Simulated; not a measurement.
Results of BLYP (plane waves, PAW) for chalcopyrite ZnSiP2.

Run with plane-wave cutoff 520 eV, 10×10×10 k mesh, Fermi–Dirac smearing 0.01 eV, scalar-relativistic PAW data made under PBE.

Cell (relaxed at this level):

```
CELL_PARAMETERS angstrom
     -2.75234     2.75234     5.35069
      2.75234    -2.75234     5.35069
      2.75234     2.75234    -5.35069
ATOMIC_POSITIONS crystal
  Zn 0.00000 0.00000 0.00000
  Zn 0.75000 0.25000 0.50000
  Si 0.50000 0.50000 0.00000
  Si 0.25000 0.75000 0.50000
  P  0.87500 0.85582 0.48082
  P  0.14418 0.62500 0.01918
  P  0.37500 0.39418 0.51918
  P  0.60582 0.12500 0.98082
```

Q: Predict the bulk modulus, band gap and pressure derivative B′ of the bulk modulus.

A: 
- bulk modulus: 72.3 GPa
- band gap: 1.64 eV (direct)
- pressure derivative B′ of the bulk modulus: 4.6

Measured, for comparison: band gap 2.1 eV (temperature not stated, not corrected to a static lattice, single crystal, optical, our sources range from 2.07 to 2.30; as tabulated in Martinez et al. (2015), arXiv:1506.05371). Computed (rounded) less measured: band gap -0.46 eV (-0.43 eV to -0.66 eV over the range).

Note: the bulk modulus comes from volumes at which shape and atoms were relaxed.

The computed numbers hold no vibrational or temperature effects.

The program is a first-principles code.
